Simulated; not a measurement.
**CHSi (quartet): correlated methods under varied settings at distance C2–H3 = 1.175 Å**

What do other methods and options give for CHSi (quartet) at this geometry, and how long do they take?

The runs use an electronic-structure code, Gaussian basis; the settings change from run to run.

18 further runs of the same task are left out: 2 for a mislabelled method, 13 that didn't finish, 3 set aside as unsound or not needed.

**1. The geometry**

The geometry derives from a PBE0/def2-TZVP stationary point (not a proven minimum). One bond is set to the value named and the two fragments are kept rigid.

3 atoms, charge 0, spin multiplicity 4.

Atoms are counted from 1 here; the program's logs count them from 0.

Bond lengths: Si1–C2 1.893 Å, C2–H3 1.175 Å. Angles: Si1–C2–H3 133.1°.

**2. CASCI(7,6)/6-31G**

Contents of in.yaml:

```yaml
crystal:
  periodic: [false, false, false]
  atoms:
    - {symbol: Si, position_ang: [0.000000, 0.031252, 0.618676]}
    - {symbol: C, position_ang: [0.000000, -0.128324, -1.267111]}
    - {symbol: H, position_ang: [0.000000, 0.658298, -2.139952]}
basis:
  gaussian: {orbitals: 6-31G}
magnetization: {spin_polarized: false, initial_magnetization: 3}
correlation: {active_space: {window: {electrons: 7, orbitals: 6}, fixed_orbitals: true, states: [{multiplicity: 4, weights: [1, 1]}], root: 1}}
```

Launch:

```console
> dft run in.yaml --threads 1 --pin off --events-out ev --progress --plain --max-ram 2393MiB
```

The log of the run:

```text
Functional definition: HF
  name "HF"
  cite "Fock, Z. Phys. 61, 126 (1930) doi:10.1007/BF01340294"
  parent pbe
  exchange = exact_x
  correlation = 0
510 factors; integrals over basis functions are off by at most 9.4e-8 eV
mean field evaluation 1: about -8901.3405 eV, gradient 8.0e0 eV
mean field evaluation 2: about -8901.3421 eV, gradient 8.0e0 eV
mean field evaluation 4: about -8902.4698 eV, gradient 1.9e0 eV
mean field evaluation 8: about -8902.5467 eV, gradient 1.2e-1 eV
mean field evaluation 16: about -8899.9349 eV, gradient 4.8e-3 eV
mean field evaluation 32: about -8902.1298 eV, gradient 1.7e0 eV
mean field evaluation 64: about -8899.9348 eV, gradient 2.0e-2 eV
mean field -8902.54702635 eV, -327.1625688554 hartree, gradient 3.4e-6 eV, S^2 3.750000; 10 other end points of the search recorded, 0 dependent functions left out
reference -8902.54702635 eV, -327.1625688554 hartree; 12, 9 occupied and 12, 15 virtual orbitals, 510 factors
state -8902.75869881 eV, -327.1703476746 hartree
state -8902.17218086 eV, -327.1487935376 hartree
Total energy: -8902.17218086 eV, -327.1487935376 hartree
```

Run time: 0.33 s. Hardware: 1 thread of Arm Neoverse V2, shared host.

From the report: 46 determinants; active occupations (of the averaged states) 2.00, 1.91, 1.01, 1.00, 0.57, 0.50.

**3. CCSD on ROHF/6-31++G****

Contents of in.yaml:

```yaml
crystal:
  periodic: [false, false, false]
  atoms:
    - {symbol: Si, position_ang: [0.000000, 0.031252, 0.618676]}
    - {symbol: C, position_ang: [0.000000, -0.128324, -1.267111]}
    - {symbol: H, position_ang: [0.000000, 0.658298, -2.139952]}
basis:
  gaussian: {orbitals: "6-31++G**"}
magnetization: {spin_polarized: false, initial_magnetization: 3}
correlation: {method: ccsd, electrons: outside_noble_gas}
output: {forces: true}
```

Launched as before.

The log of the run, shortened:

```text
Functional definition: HF
  name "HF"
  cite "Fock, Z. Phys. 61, 126 (1930) doi:10.1007/BF01340294"
  parent pbe
[...]
415 factors; integrals over basis functions are off by at most 1.4e-3 eV
[...]
mean field -8903.38162110 eV, -327.1932396466 hartree, gradient 3.1e-6 eV, S^2 3.750000; 11 other end points of the search recorded, 0 dependent functions left out
[...]
determinant -8903.38162110 eV, -327.1932396466 hartree, with singles and doubles -8908.29544392 eV, -327.3738193045 hartree
determinant -8902.97958805 eV, -327.1784652044 hartree, with singles and doubles -8907.94890702 eV, -327.3610843085 hartree
determinant -8900.81560397 eV, -327.0989402565 hartree, with singles and doubles -8906.44844489 eV, -327.3059433422 hartree
determinant -8900.03076039 eV, -327.0700977870 hartree, with singles and doubles -8905.69689744 eV, -327.2783244828 hartree
[...]
determinant -8902.97958805 eV, -327.1784652044 hartree, with singles and doubles -8907.96209096 eV, -327.3615688091 hartree
6 core orbitals not correlated: weight in the atoms' cores, before any rotation towards them, 1.000 or more for the frozen orbitals, at most 0.000 for the correlated occupied ones
reference -8903.38162110 eV, -327.1932396466 hartree; 6, 3 occupied and 36, 39 virtual orbitals, 415 factors
second order -3.92780399 eV of doubles, -0.10867649 eV of singles
cycle   1  -4.92128583 eV  change    8.0e-7 eV  update   3.4e-6
[...]
cycle   5  -4.92128416 eV  change    5.6e-8 eV  update   1.6e-7
[...]
Total energy: -8908.30290526 eV, -327.3740935036 hartree
Atom 0 at     0.000000     0.031252     0.618676 Å, force    -0.000000     0.051578     0.182789 eV/Å
Atom 1 at     0.000000    -0.128324    -1.267111 Å, force     0.000000     1.381409    -1.859412 eV/Å
Atom 2 at     0.000000     0.658298    -2.139952 Å, force    -0.000000    -1.432987     1.676623 eV/Å
Dipole moment:    -0.000000     0.078202    -0.110568 e Å
```

Wall time 4.5 s (1 thread of Arm Neoverse V2, shared host).

From the report: correlation -4.9213 eV; T1 0.030; largest double amplitude 0.05.

**4. BCCD(T) on ROHF/6-31G**

in.yaml, as its differences from that of step 3:

```diff
@@ -7,5 +7,6 @@
 basis:
-  gaussian: {orbitals: "6-31++G**"}
+  gaussian: {orbitals: 6-31G}
 magnetization: {spin_polarized: false, initial_magnetization: 3}
-correlation: {method: ccsd, electrons: outside_noble_gas}
-output: {forces: true}
+correlation: {method: bccd_t, electrons: outside_noble_gas}
+accuracy: high
+scf: {lower_state_search: off}
```

The command is unchanged.

The log of the run, shortened:

```text
Functional definition: HF
  name "HF"
  cite "Fock, Z. Phys. 61, 126 (1930) doi:10.1007/BF01340294"
  parent pbe
[...]
529 factors; integrals over basis functions are off by at most 3.8e-9 eV
[...]
mean field -8902.54702639 eV, -327.1625688565 hartree, gradient 4.7e-8 eV, S^2 3.750000; 0 other end points of the search recorded, 0 dependent functions left out
6 core orbitals not correlated: weight in the atoms' cores, before any rotation towards them, 1.000 or more for the frozen orbitals, at most 0.000 for the correlated occupied ones
reference -8902.54702639 eV, -327.1625688565 hartree; 6, 3 occupied and 12, 15 virtual orbitals, 529 factors
second order -2.14484363 eV of doubles, -0.04866397 eV of singles
cycle   1  -2.64716868 eV  change   -4.5e-1 eV  update   6.7e-2
[...]
cycle  27  -2.88599808 eV  change  -1.2e-10 eV  update  3.4e-10
perturbative correction -0.06673978 eV, -0.0024526418 hartree
Total energy: -8905.49976425 eV, -327.2710799716 hartree
Checks for a lower state left out: stability, starts, cluster_reference, orbital_swaps, neighbouring_geometries, increment
```

It took 0.54 s on 1 thread of Arm Neoverse V2, shared host.

From the report: correlation -2.9527 eV; largest double amplitude 0.07.

**5. CASSCF(9,7)/6-31G**

Contents of in.yaml:

```yaml
crystal:
  periodic: [false, false, false]
  atoms:
    - {symbol: Si, position_ang: [0.000000, 0.031252, 0.618676]}
    - {symbol: C, position_ang: [0.000000, -0.128324, -1.267111]}
    - {symbol: H, position_ang: [0.000000, 0.658298, -2.139952]}
basis:
  gaussian: {orbitals: 6-31G, fitting: {mean_field: def2-universal-jkfit}}
magnetization: {spin_polarized: false, initial_magnetization: 3}
correlation: {active_space: {window: {electrons: 9, orbitals: 7}, states: [{multiplicity: 4, weights: [0.5, 1, 1, 1]}], root: 1}}
```

Same command.

The log of the run:

```text
Functional definition: HF
  name "HF"
  cite "Fock, Z. Phys. 61, 126 (1930) doi:10.1007/BF01340294"
  parent pbe
  exchange = exact_x
  correlation = 0
221 factors; integrals over basis functions are off by at most 6.4e-2 eV
mean field evaluation 1: about -8901.3419 eV, gradient 8.0e0 eV
mean field evaluation 2: about -8902.2444 eV, gradient 3.3e0 eV
mean field evaluation 4: about -8902.5187 eV, gradient 9.3e-1 eV
mean field evaluation 8: about -8902.5463 eV, gradient 2.0e-6 eV
mean field evaluation 16: about -8900.5908 eV, gradient 1.6e1 eV
mean field evaluation 32: about -8900.0819 eV, gradient 1.2e0 eV
mean field -8902.54634619 eV, -327.1625438597 hartree, gradient 2.0e-6 eV, S^2 3.750000; 10 other end points of the search recorded, 0 dependent functions left out
reference -8902.54634619 eV, -327.1625438597 hartree; 12, 9 occupied and 12, 15 virtual orbitals, 221 factors
state -8902.87133329 eV, -327.1744869155 hartree
state -8902.64372778 eV, -327.1661225672 hartree
state -8901.76393779 eV, -327.1337908813 hartree
state -8900.57738374 eV, -327.0901858244 hartree
Total energy: -8902.64372778 eV, -327.1661225672 hartree
```

It took 0.54 s on 1 thread of Arm Neoverse V2, shared host.

From the report: 245 determinants; active occupations (of the averaged states) 2.00, 1.98, 1.45, 1.24, 1.11, 0.68, 0.54.

**6. BCCD/def2-SVP**

Contents of in.yaml:

```yaml
crystal:
  periodic: [false, false, false]
  atoms:
    - {symbol: Si, position_ang: [0.000000, 0.031252, 0.618676]}
    - {symbol: C, position_ang: [0.000000, -0.128324, -1.267111]}
    - {symbol: H, position_ang: [0.000000, 0.658298, -2.139952]}
basis:
  gaussian: {orbitals: def2-SVP}
magnetization: {spin_polarized: true, initial_magnetization: 3}
hamiltonian: {xc: {name: r2SCAN}}
correlation: {method: bccd, electrons: outside_noble_gas}
accuracy: high
```

The command is unchanged.

The log of the run, shortened:

```text
Functional definition: r2SCAN
  name "r2SCAN"
  cite "Furness, Kaplan, Ning, Perdew & Sun, J. Phys. Chem. Lett. 11, 8208 (2020) doi:10.1021/acs.jpclett.0c02405"
  cite "Furness, Kaplan, Ning, Perdew & Sun, J. Phys. Chem. Lett. 11, 9248 (2020) doi:10.1021/acs.jpclett.0c03077"
  parent r2scan
[...]
681 factors; integrals over basis functions are off by at most 3.6e-9 eV
[...]
mean field -8919.82534974 eV, -327.7975355280 hartree, gradient 5.0e-8 eV, S^2 3.765661; 8 other end points of the search recorded, 0 dependent functions left out
6 core orbitals not correlated: weight in the atoms' cores, before any rotation towards them, 1.000 or more for the frozen orbitals, at most 0.000 for the correlated occupied ones
reference -8900.25407241 eV, -327.0783043521 hartree; 6, 3 occupied and 25, 28 virtual orbitals, 681 factors
second order -4.09082435 eV of doubles, -0.15285304 eV of singles
cycle   1  -4.73903404 eV  change   -5.0e-1 eV  update   6.4e-2
[...]
cycle  26  -4.98719427 eV  change   1.7e-10 eV  update  7.7e-10
Total energy: -8905.24126668 eV, -327.2615803610 hartree
```

It took 12 s on 1 thread of Arm Neoverse V2, shared host.

From the report: ⟨S²⟩ of the determinant 3.766 (pure quartet: 3.75); correlation -4.9872 eV; largest double amplitude 0.06.

**7. All runs side by side**

Where basis and cores are those of an earlier FCI/6-31G run (-8905.5264 eV), and the state is the same kind, the miss against it is given.

| level | correlated | functions | energy (eV) | from FCI (meV) | time |
| --- | --- | --- | --- | --- | --- |
| CASCI(7,6)/6-31G (excited root 1 of an average) |  | 24 | -8902.1722 |  | 0.33 s |
| CCSD on ROHF/6-31++G** | outside noble gas | 48 | -8908.3029 |  | 4.5 s |
| BCCD(T) on ROHF/6-31G | outside noble gas | 24 | -8905.4998 | 26.7 | 0.54 s |
| CASSCF(9,7)/6-31G (excited root 1 of an average) |  | 24 | -8902.6437 |  | 0.54 s |
| BCCD/def2-SVP (on r2SCAN orbitals) | outside noble gas | 37 | -8905.2413 |  | 12 s |

**8. Results**

| quantity | value |
| --- | --- |
| runs | 5 |
| quickest | CASCI(7,6)/6-31G (excited root 1 of an average), 0.33 s |
| slowest | BCCD/def2-SVP (on r2SCAN orbitals), 12 s |

What this shows: Total energies in different bases, with other cores or another treatment of relativity can't be set against each other. BCCD/def2-SVP (on r2SCAN orbitals) took 35 times as long as CASCI(7,6)/6-31G (excited root 1 of an average); the jobs differ in more than the method.
